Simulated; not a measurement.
# SiHO (quartet): PBE, r2SCAN, PBE0, B3LYP over a scan of the angle O2–Si1–H3, cc-pVDZ

How well do these functionals follow the top wave-function level for SiHO (quartet) over a scan of the angle O2–Si1–H3?

Program: an electronic-structure code, Gaussian basis. Level of theory: cc-pVDZ, all electrons in the functionals. These are calculated values, not measurements.

The runs, in order: PBE, r2SCAN, PBE0, B3LYP, at 69.3°; 87.8°; 101.5°; 115.5°; 119.7°; 139.4°; 154.7°; 180.0°.

25 further runs of the same task are left out: 10 for a known fault of the program, 1 for a mislabelled method, 10 that didn't finish, 4 set aside as unsound or not needed.

## 1. What is computed

The geometry derives from a PBE0/def2-TZVP stationary point (not a proven minimum). One angle is set to the value named; bond lengths are kept.

3 atoms, charge 0, spin multiplicity 4.

Atoms are counted from 1 here; the program's logs count them from 0.

Bond lengths: Si1–O2 1.728 Å, Si1–H3 1.496 Å. Angles: O2–Si1–H3 115.5°.

No dispersion term is added. B3LYP takes the VWN-RPA correlation.

The geometry shown and the zero of energy belong to the point 115.5°. The yardstick, UCCSDT(Q), and other wave-function levels (R restricted, U unrestricted, valence and pair active spaces) come from earlier runs.

## 2. PBE, 69.3°

The input, in.yaml:

```yaml
crystal:
  periodic: [false, false, false]
  atoms:
    - {symbol: Si, position_ang: [0.000000, -0.332735, 0.530069]}
    - {symbol: O, position_ang: [0.000000, 0.511839, -0.977898]}
    - {symbol: H, position_ang: [0.000000, 1.146806, 0.752562]}
basis:
  gaussian: {orbitals: cc-pVDZ}
magnetization: {spin_polarized: true, initial_magnetization: 3}
hamiltonian: {xc: {name: PBE}}
output: {orbitals: {seedname: orbitals}}
```

Command:

```console
$ dft run in.yaml --threads 1 --pin off --events-out ev --progress --plain --max-ram 2393MiB
```

What it wrote, shortened:

```text
Functional definition: PBE
  name "PBE"
  cite "Perdew, Burke & Ernzerhof, Phys. Rev. Lett. 77, 3865 (1996) doi:10.1103/PhysRevLett.77.3865"
  parent pbe
[...]
431 factors; their error is unknown
[...]
mean field -9929.10142570 eV, -364.8877472076 hartree, gradient 4.3e-6 eV, S^2 3.754784; 8 other end points of the search recorded, 0 dependent functions left out
reference -9929.10145066 eV, -364.8877481250 hartree; 13, 10 occupied and 24, 27 virtual orbitals, 431 factors
Total energy: -9929.10145066 eV, -364.8877481250 hartree
```

Wall time 2.5 s (1 thread of Arm Neoverse V2, shared host).

From the report: ⟨S²⟩ of the determinant 3.755 (pure quartet: 3.75).

## 3. PBE, 87.8°

The input, in.yaml:

```yaml
crystal:
  periodic: [false, false, false]
  atoms:
    - {symbol: Si, position_ang: [0.000000, -0.241605, 0.566028]}
    - {symbol: O, position_ang: [0.000000, 0.349592, -1.058088]}
    - {symbol: H, position_ang: [0.000000, 1.182932, 1.023454]}
basis:
  gaussian: {orbitals: cc-pVDZ}
magnetization: {spin_polarized: true, initial_magnetization: 3}
hamiltonian: {xc: {name: PBE}}
output: {orbitals: {seedname: orbitals}}
```

The command is unchanged.

What it wrote, shortened:

```text
Functional definition: PBE
  name "PBE"
  cite "Perdew, Burke & Ernzerhof, Phys. Rev. Lett. 77, 3865 (1996) doi:10.1103/PhysRevLett.77.3865"
  parent pbe
[...]
431 factors; their error is unknown
[...]
mean field -9929.48518653 eV, -364.9018501582 hartree, gradient 2.5e-6 eV, S^2 3.753039; 4 other end points of the search recorded, 0 dependent functions left out
reference -9929.48521256 eV, -364.9018511149 hartree; 13, 10 occupied and 24, 27 virtual orbitals, 431 factors
Total energy: -9929.48521256 eV, -364.9018511149 hartree
```

Run time: 1.9 s. Hardware: 1 thread of Arm Neoverse V2, shared host.

From the report: ⟨S²⟩ of the determinant 3.753 (pure quartet: 3.75).

## 4. PBE, 101.5°

The input, in.yaml:

```yaml
crystal:
  periodic: [false, false, false]
  atoms:
    - {symbol: Si, position_ang: [0.000000, -0.169931, 0.583209]}
    - {symbol: O, position_ang: [0.000000, 0.223337, -1.099827]}
    - {symbol: H, position_ang: [0.000000, 1.189880, 1.207274]}
basis:
  gaussian: {orbitals: cc-pVDZ}
magnetization: {spin_polarized: true, initial_magnetization: 3}
hamiltonian: {xc: {name: PBE}}
output: {orbitals: {seedname: orbitals}}
```

Same command.

What it wrote, shortened:

```text
Functional definition: PBE
  name "PBE"
  cite "Perdew, Burke & Ernzerhof, Phys. Rev. Lett. 77, 3865 (1996) doi:10.1103/PhysRevLett.77.3865"
  parent pbe
[...]
431 factors; their error is unknown
[...]
mean field -9929.62146645 eV, -364.9068583529 hartree, gradient 9.1e-6 eV, S^2 3.752647; 5 other end points of the search recorded, 0 dependent functions left out
reference -9929.62149282 eV, -364.9068593220 hartree; 13, 10 occupied and 24, 27 virtual orbitals, 431 factors
Total energy: -9929.62149282 eV, -364.9068593220 hartree
```

Run time: 2.9 s. Hardware: 1 thread of Arm Neoverse V2, shared host.

From the report: ⟨S²⟩ of the determinant 3.753 (pure quartet: 3.75).

## 5. PBE, 115.5°

The input, in.yaml:

```yaml
crystal:
  periodic: [false, false, false]
  atoms:
    - {symbol: Si, position_ang: [0.000000, -0.094440, 0.592147]}
    - {symbol: O, position_ang: [0.000000, 0.091474, -1.126196]}
    - {symbol: H, position_ang: [0.000000, 1.179495, 1.376770]}
basis:
  gaussian: {orbitals: cc-pVDZ}
magnetization: {spin_polarized: true, initial_magnetization: 3}
hamiltonian: {xc: {name: PBE}}
output: {orbitals: {seedname: orbitals}}
```

Same command.

What it wrote, shortened:

```text
Functional definition: PBE
  name "PBE"
  cite "Perdew, Burke & Ernzerhof, Phys. Rev. Lett. 77, 3865 (1996) doi:10.1103/PhysRevLett.77.3865"
  parent pbe
[...]
431 factors; their error is unknown
[...]
mean field -9929.68478535 eV, -364.9091852797 hartree, gradient 2.1e-6 eV, S^2 3.753182; 5 other end points of the search recorded, 0 dependent functions left out
reference -9929.68481185 eV, -364.9091862534 hartree; 13, 10 occupied and 24, 27 virtual orbitals, 431 factors
Total energy: -9929.68481185 eV, -364.9091862534 hartree
```

Run time: 3.1 s. Hardware: 1 thread of Arm Neoverse V2, shared host.

From the report: ⟨S²⟩ of the determinant 3.753 (pure quartet: 3.75).

## 6. PBE, 119.7°

The input, in.yaml:

```yaml
crystal:
  periodic: [false, false, false]
  atoms:
    - {symbol: Si, position_ang: [0.000000, -0.071140, 0.593130]}
    - {symbol: O, position_ang: [0.000000, 0.050992, -1.130921]}
    - {symbol: H, position_ang: [0.000000, 1.172855, 1.424406]}
basis:
  gaussian: {orbitals: cc-pVDZ}
magnetization: {spin_polarized: true, initial_magnetization: 3}
hamiltonian: {xc: {name: PBE}}
output: {orbitals: {seedname: orbitals}}
```

Launched as before.

What it wrote, shortened:

```text
Functional definition: PBE
  name "PBE"
  cite "Perdew, Burke & Ernzerhof, Phys. Rev. Lett. 77, 3865 (1996) doi:10.1103/PhysRevLett.77.3865"
  parent pbe
[...]
431 factors; their error is unknown
[...]
mean field -9929.67721848 eV, -364.9089072023 hartree, gradient 4.1e-6 eV, S^2 3.753113; 4 other end points of the search recorded, 0 dependent functions left out
reference -9929.67724445 eV, -364.9089081564 hartree; 13, 10 occupied and 24, 27 virtual orbitals, 431 factors
Total energy: -9929.67724445 eV, -364.9089081564 hartree
```

Wall time 2.4 s (1 thread of Arm Neoverse V2, shared host).

From the report: ⟨S²⟩ of the determinant 3.753 (pure quartet: 3.75).

From 115.5°: +0.008 eV.

## 7. PBE, 139.4°

The input, in.yaml:

```yaml
crystal:
  periodic: [false, false, false]
  atoms:
    - {symbol: Si, position_ang: [0.000000, 0.037732, 0.587043]}
    - {symbol: O, position_ang: [0.000000, -0.136868, -1.132487]}
    - {symbol: H, position_ang: [0.000000, 1.121184, 1.618874]}
basis:
  gaussian: {orbitals: cc-pVDZ}
magnetization: {spin_polarized: true, initial_magnetization: 3}
hamiltonian: {xc: {name: PBE}}
output: {orbitals: {seedname: orbitals}}
```

The command is unchanged.

What it wrote, shortened:

```text
Functional definition: PBE
  name "PBE"
  cite "Perdew, Burke & Ernzerhof, Phys. Rev. Lett. 77, 3865 (1996) doi:10.1103/PhysRevLett.77.3865"
  parent pbe
[...]
431 factors; their error is unknown
[...]
mean field -9929.44820364 eV, -364.9004910621 hartree, gradient 2.8e-6 eV, S^2 3.752945; 4 other end points of the search recorded, 0 dependent functions left out
reference -9929.44823065 eV, -364.9004920546 hartree; 13, 10 occupied and 24, 27 virtual orbitals, 431 factors
Total energy: -9929.44823065 eV, -364.9004920546 hartree
```

It took 2.1 s on 1 thread of Arm Neoverse V2, shared host.

From the report: ⟨S²⟩ of the determinant 3.753 (pure quartet: 3.75).

From 115.5°: +0.237 eV.

## 8. PBE, 154.7°

The input, in.yaml:

```yaml
crystal:
  periodic: [false, false, false]
  atoms:
    - {symbol: Si, position_ang: [0.000000, 0.121685, 0.570347]}
    - {symbol: O, position_ang: [0.000000, -0.280268, -1.110635]}
    - {symbol: H, position_ang: [0.000000, 1.058134, 1.737226]}
basis:
  gaussian: {orbitals: cc-pVDZ}
magnetization: {spin_polarized: true, initial_magnetization: 3}
hamiltonian: {xc: {name: PBE}}
output: {orbitals: {seedname: orbitals}}
```

The command is unchanged.

What it wrote, shortened:

```text
Functional definition: PBE
  name "PBE"
  cite "Perdew, Burke & Ernzerhof, Phys. Rev. Lett. 77, 3865 (1996) doi:10.1103/PhysRevLett.77.3865"
  parent pbe
[...]
431 factors; their error is unknown
[...]
mean field -9929.07502737 eV, -364.8867770869 hartree, gradient 3.0e-6 eV, S^2 3.752943; 7 other end points of the search recorded, 0 dependent functions left out
reference -9929.07505456 eV, -364.8867780864 hartree; 13, 10 occupied and 24, 27 virtual orbitals, 431 factors
Total energy: -9929.07505456 eV, -364.8867780864 hartree
```

Run time: 3.2 s. Hardware: 1 thread of Arm Neoverse V2, shared host.

From the report: ⟨S²⟩ of the determinant 3.753 (pure quartet: 3.75).

From 115.5°: +0.610 eV.

## 9. PBE, 180.0°

The input, in.yaml:

```yaml
crystal:
  periodic: [false, false, false]
  atoms:
    - {symbol: Si, position_ang: [0.000000, 0.000000, 0.077398]}
    - {symbol: O, position_ang: [0.000000, 0.000000, -1.650973]}
    - {symbol: H, position_ang: [0.000000, 0.000000, 1.573575]}
basis:
  gaussian: {orbitals: cc-pVDZ}
magnetization: {spin_polarized: true, initial_magnetization: 3}
hamiltonian: {xc: {name: PBE}}
output: {orbitals: {seedname: orbitals}}
```

Launched as before.

What it wrote, shortened:

```text
Functional definition: PBE
  name "PBE"
  cite "Perdew, Burke & Ernzerhof, Phys. Rev. Lett. 77, 3865 (1996) doi:10.1103/PhysRevLett.77.3865"
  parent pbe
[...]
431 factors; their error is unknown
[...]
mean field -9928.37475880 eV, -364.8610426920 hartree, gradient 1.3e-5 eV, S^2 3.754110; 9 other end points of the search recorded, 0 dependent functions left out
reference -9928.37478741 eV, -364.8610437433 hartree; 13, 10 occupied and 24, 27 virtual orbitals, 431 factors
Total energy: -9928.37478741 eV, -364.8610437433 hartree
```

Run time: 3.3 s. Hardware: 1 thread of Arm Neoverse V2, shared host.

From the report: ⟨S²⟩ of the determinant 3.754 (pure quartet: 3.75).

From 115.5°: +1.310 eV.

## 10. r2SCAN, 69.3°

The input, in.yaml:

```yaml
crystal:
  periodic: [false, false, false]
  atoms:
    - {symbol: Si, position_ang: [0.000000, -0.332735, 0.530069]}
    - {symbol: O, position_ang: [0.000000, 0.511839, -0.977898]}
    - {symbol: H, position_ang: [0.000000, 1.146806, 0.752562]}
basis:
  gaussian: {orbitals: cc-pVDZ}
magnetization: {spin_polarized: true, initial_magnetization: 3}
hamiltonian: {xc: {name: r2SCAN}}
output: {forces: true}
```

Launched as before.

What it wrote:

```text
Functional definition: r2SCAN
  name "r2SCAN"
  cite "Furness, Kaplan, Ning, Perdew & Sun, J. Phys. Chem. Lett. 11, 8208 (2020) doi:10.1021/acs.jpclett.0c02405"
  cite "Furness, Kaplan, Ning, Perdew & Sun, J. Phys. Chem. Lett. 11, 9248 (2020) doi:10.1021/acs.jpclett.0c03077"
  parent r2scan
  parameter k0 = 0.174
  parameter k1 = 0.065
  parameter a1 = 4.9479
  exchange = r2scan_x(k0 = k0, k1 = k1, a1 = a1)
  correlation = r2scan_c
431 factors; their error is unknown
mean field evaluation 1: about -9930.7910 eV, gradient 2.5e1 eV
mean field evaluation 2: about -9874.7699 eV, gradient 9.4e1 eV
mean field evaluation 4: about -9933.5614 eV, gradient 4.2e0 eV
mean field evaluation 8: about -9933.6515 eV, gradient 9.1e-2 eV
mean field evaluation 16: about -9933.6516 eV, gradient 8.4e-5 eV
mean field evaluation 32: about -9933.3460 eV, gradient 1.1e0 eV
mean field -9933.65161912 eV, -365.0549637319 hartree, gradient 7.3e-6 eV, S^2 3.759944; 4 other end points of the search recorded, 0 dependent functions left out
the calculation of the forces begins
reference -9933.65162747 eV, -365.0549640386 hartree; 13, 10 occupied and 24, 27 virtual orbitals, 431 factors
Total energy: -9933.65162747 eV, -365.0549640386 hartree
Atom 0 at     0.000000    -0.332735     0.530069 Å, force     0.000000     0.209340    -0.714032 eV/Å
Atom 1 at     0.000000     0.511839    -0.977898 Å, force    -0.000000    -0.867954    -0.628289 eV/Å
Atom 2 at     0.000000     1.146806     0.752562 Å, force     0.000000     0.658614     1.342322 eV/Å
Dipole moment:    -0.000000    -0.278076     0.331920 e Å
```

Run time: 3.8 s. Hardware: 1 thread of Arm Neoverse V2, shared host.

From the report: ⟨S²⟩ of the determinant 3.760 (pure quartet: 3.75).

## 11. r2SCAN, 87.8°

The input, in.yaml:

```yaml
crystal:
  periodic: [false, false, false]
  atoms:
    - {symbol: Si, position_ang: [0.000000, -0.241605, 0.566028]}
    - {symbol: O, position_ang: [0.000000, 0.349592, -1.058088]}
    - {symbol: H, position_ang: [0.000000, 1.182932, 1.023454]}
basis:
  gaussian: {orbitals: cc-pVDZ}
magnetization: {spin_polarized: true, initial_magnetization: 3}
hamiltonian: {xc: {name: r2SCAN}}
output: {forces: true}
```

Launched as before.

What it wrote:

```text
Functional definition: r2SCAN
  name "r2SCAN"
  cite "Furness, Kaplan, Ning, Perdew & Sun, J. Phys. Chem. Lett. 11, 8208 (2020) doi:10.1021/acs.jpclett.0c02405"
  cite "Furness, Kaplan, Ning, Perdew & Sun, J. Phys. Chem. Lett. 11, 9248 (2020) doi:10.1021/acs.jpclett.0c03077"
  parent r2scan
  parameter k0 = 0.174
  parameter k1 = 0.065
  parameter a1 = 4.9479
  exchange = r2scan_x(k0 = k0, k1 = k1, a1 = a1)
  correlation = r2scan_c
431 factors; their error is unknown
mean field evaluation 1: about -9932.2823 eV, gradient 2.0e1 eV
mean field evaluation 2: about -9916.7360 eV, gradient 5.5e1 eV
mean field evaluation 4: about -9934.1019 eV, gradient 2.5e0 eV
mean field evaluation 8: about -9934.1325 eV, gradient 5.1e-2 eV
mean field evaluation 16: about -9934.1326 eV, gradient 5.7e-5 eV
mean field evaluation 32: about -9933.9761 eV, gradient 6.4e-6 eV
mean field -9934.13256194 eV, -365.0726380545 hartree, gradient 4.1e-6 eV, S^2 3.756592; 4 other end points of the search recorded, 0 dependent functions left out
the calculation of the forces begins
reference -9934.13257041 eV, -365.0726383657 hartree; 13, 10 occupied and 24, 27 virtual orbitals, 431 factors
Total energy: -9934.13257041 eV, -365.0726383657 hartree
Atom 0 at     0.000000    -0.241605     0.566028 Å, force     0.000000     0.282388    -0.144335 eV/Å
Atom 1 at     0.000000     0.349592    -1.058088 Å, force    -0.000000    -0.418872    -0.644538 eV/Å
Atom 2 at     0.000000     1.182932     1.023454 Å, force     0.000000     0.136484     0.788873 eV/Å
Dipole moment:    -0.000000    -0.224343     0.294313 e Å
```

Wall time 5 s (1 thread of Arm Neoverse V2, shared host).

From the report: ⟨S²⟩ of the determinant 3.757 (pure quartet: 3.75).

## 12. r2SCAN, 101.5°

The input, in.yaml:

```yaml
crystal:
  periodic: [false, false, false]
  atoms:
    - {symbol: Si, position_ang: [0.000000, -0.169931, 0.583209]}
    - {symbol: O, position_ang: [0.000000, 0.223337, -1.099827]}
    - {symbol: H, position_ang: [0.000000, 1.189880, 1.207274]}
basis:
  gaussian: {orbitals: cc-pVDZ}
magnetization: {spin_polarized: true, initial_magnetization: 3}
hamiltonian: {xc: {name: r2SCAN}}
```

Same command.

What it wrote, shortened:

```text
Functional definition: r2SCAN
  name "r2SCAN"
  cite "Furness, Kaplan, Ning, Perdew & Sun, J. Phys. Chem. Lett. 11, 8208 (2020) doi:10.1021/acs.jpclett.0c02405"
  cite "Furness, Kaplan, Ning, Perdew & Sun, J. Phys. Chem. Lett. 11, 9248 (2020) doi:10.1021/acs.jpclett.0c03077"
  parent r2scan
[...]
431 factors; their error is unknown
[...]
mean field -9934.30348688 eV, -365.0789194303 hartree, gradient 4.2e-6 eV, S^2 3.755931; 4 other end points of the search recorded, 0 dependent functions left out
reference -9934.30349558 eV, -365.0789197497 hartree; 13, 10 occupied and 24, 27 virtual orbitals, 431 factors
Total energy: -9934.30349558 eV, -365.0789197497 hartree
```

It took 7 s on 1 thread of Arm Neoverse V2, shared host.

From the report: ⟨S²⟩ of the determinant 3.756 (pure quartet: 3.75).

## 13. r2SCAN, 115.5°

The input, in.yaml:

```yaml
crystal:
  periodic: [false, false, false]
  atoms:
    - {symbol: Si, position_ang: [0.000000, -0.094440, 0.592147]}
    - {symbol: O, position_ang: [0.000000, 0.091474, -1.126196]}
    - {symbol: H, position_ang: [0.000000, 1.179495, 1.376770]}
basis:
  gaussian: {orbitals: cc-pVDZ}
magnetization: {spin_polarized: true, initial_magnetization: 3}
hamiltonian: {xc: {name: r2SCAN}}
output: {forces: true}
```

The command is unchanged.

What it wrote:

```text
Functional definition: r2SCAN
  name "r2SCAN"
  cite "Furness, Kaplan, Ning, Perdew & Sun, J. Phys. Chem. Lett. 11, 8208 (2020) doi:10.1021/acs.jpclett.0c02405"
  cite "Furness, Kaplan, Ning, Perdew & Sun, J. Phys. Chem. Lett. 11, 9248 (2020) doi:10.1021/acs.jpclett.0c03077"
  parent r2scan
  parameter k0 = 0.174
  parameter k1 = 0.065
  parameter a1 = 4.9479
  exchange = r2scan_x(k0 = k0, k1 = k1, a1 = a1)
  correlation = r2scan_c
431 factors; their error is unknown
mean field evaluation 1: about -9933.1408 eV, gradient 1.7e1 eV
mean field evaluation 2: about -9929.4232 eV, gradient 3.3e1 eV
mean field evaluation 4: about -9934.3187 eV, gradient 9.5e-1 eV
mean field evaluation 8: about -9934.3121 eV, gradient 3.4e-2 eV
mean field evaluation 16: about -9934.3122 eV, gradient 5.7e-5 eV
mean field evaluation 32: about -9934.3776 eV, gradient 3.3e-4 eV
mean field evaluation 64: about -9934.2778 eV, gradient 4.2e0 eV
mean field -9934.37761287 eV, -365.0816435099 hartree, gradient 4.7e-8 eV, S^2 3.757361; 4 other end points of the search recorded, 0 dependent functions left out
the calculation of the forces begins
reference -9934.37762131 eV, -365.0816438201 hartree; 13, 10 occupied and 24, 27 virtual orbitals, 431 factors
Total energy: -9934.37762131 eV, -365.0816438201 hartree
Atom 0 at     0.000000    -0.094440     0.592147 Å, force    -0.000000    -0.286633     1.105715 eV/Å
Atom 1 at     0.000000     0.091474    -1.126196 Å, force     0.000000     0.114177    -1.238696 eV/Å
Atom 2 at     0.000000     1.179495     1.376770 Å, force    -0.000000     0.172456     0.132981 eV/Å
Dipole moment:     0.000000    -0.010673     0.212790 e Å
```

Wall time 9 s (1 thread of Arm Neoverse V2, shared host).

From the report: ⟨S²⟩ of the determinant 3.757 (pure quartet: 3.75).

## 14. r2SCAN, 119.7°

The input, in.yaml:

```yaml
crystal:
  periodic: [false, false, false]
  atoms:
    - {symbol: Si, position_ang: [0.000000, -0.071140, 0.593130]}
    - {symbol: O, position_ang: [0.000000, 0.050992, -1.130921]}
    - {symbol: H, position_ang: [0.000000, 1.172855, 1.424406]}
basis:
  gaussian: {orbitals: cc-pVDZ}
magnetization: {spin_polarized: true, initial_magnetization: 3}
hamiltonian: {xc: {name: r2SCAN}}
```

Same command.

What it wrote, shortened:

```text
Functional definition: r2SCAN
  name "r2SCAN"
  cite "Furness, Kaplan, Ning, Perdew & Sun, J. Phys. Chem. Lett. 11, 8208 (2020) doi:10.1021/acs.jpclett.0c02405"
  cite "Furness, Kaplan, Ning, Perdew & Sun, J. Phys. Chem. Lett. 11, 9248 (2020) doi:10.1021/acs.jpclett.0c03077"
  parent r2scan
[...]
431 factors; their error is unknown
[...]
mean field -9934.37161066 eV, -365.0814229327 hartree, gradient 6.5e-6 eV, S^2 3.757190; 4 other end points of the search recorded, 0 dependent functions left out
reference -9934.37161906 eV, -365.0814232414 hartree; 13, 10 occupied and 24, 27 virtual orbitals, 431 factors
Total energy: -9934.37161906 eV, -365.0814232414 hartree
```

Run time: 7 s. Hardware: 1 thread of Arm Neoverse V2, shared host.

From the report: ⟨S²⟩ of the determinant 3.757 (pure quartet: 3.75).

From 115.5°: +0.006 eV.

## 15. r2SCAN, 139.4°

The input, in.yaml:

```yaml
crystal:
  periodic: [false, false, false]
  atoms:
    - {symbol: Si, position_ang: [0.000000, 0.037732, 0.587043]}
    - {symbol: O, position_ang: [0.000000, -0.136868, -1.132487]}
    - {symbol: H, position_ang: [0.000000, 1.121184, 1.618874]}
basis:
  gaussian: {orbitals: cc-pVDZ}
magnetization: {spin_polarized: true, initial_magnetization: 3}
hamiltonian: {xc: {name: r2SCAN}}
output: {forces: true}
```

The command is unchanged.

What it wrote:

```text
Functional definition: r2SCAN
  name "r2SCAN"
  cite "Furness, Kaplan, Ning, Perdew & Sun, J. Phys. Chem. Lett. 11, 8208 (2020) doi:10.1021/acs.jpclett.0c02405"
  cite "Furness, Kaplan, Ning, Perdew & Sun, J. Phys. Chem. Lett. 11, 9248 (2020) doi:10.1021/acs.jpclett.0c03077"
  parent r2scan
  parameter k0 = 0.174
  parameter k1 = 0.065
  parameter a1 = 4.9479
  exchange = r2scan_x(k0 = k0, k1 = k1, a1 = a1)
  correlation = r2scan_c
431 factors; their error is unknown
mean field evaluation 1: about -9932.9079 eV, gradient 1.6e1 eV
mean field evaluation 2: about -9930.5666 eV, gradient 2.8e1 eV
mean field evaluation 4: about -9933.9872 eV, gradient 8.1e-1 eV
mean field evaluation 8: about -9933.9795 eV, gradient 2.3e-2 eV
mean field evaluation 16: about -9933.9795 eV, gradient 4.8e-5 eV
mean field evaluation 32: about -9934.1367 eV, gradient 1.5e-5 eV
mean field -9934.13668873 eV, -365.0727897110 hartree, gradient 4.8e-6 eV, S^2 3.756722; 2 other end points of the search recorded, 0 dependent functions left out
the calculation of the forces begins
reference -9934.13669733 eV, -365.0727900271 hartree; 13, 10 occupied and 24, 27 virtual orbitals, 431 factors
Total energy: -9934.13669733 eV, -365.0727900271 hartree
Atom 0 at     0.000000     0.037732     0.587043 Å, force     0.000000    -1.303586     1.629073 eV/Å
Atom 1 at     0.000000    -0.136868    -1.132487 Å, force     0.000000     0.531666    -1.309404 eV/Å
Atom 2 at     0.000000     1.121184     1.618874 Å, force    -0.000000     0.771920    -0.319669 eV/Å
Dipole moment:     0.000000     0.112792     0.160551 e Å
```

It took 5.5 s on 1 thread of Arm Neoverse V2, shared host.

From the report: ⟨S²⟩ of the determinant 3.757 (pure quartet: 3.75).

From 115.5°: +0.241 eV.

[end of part 1 of 3]
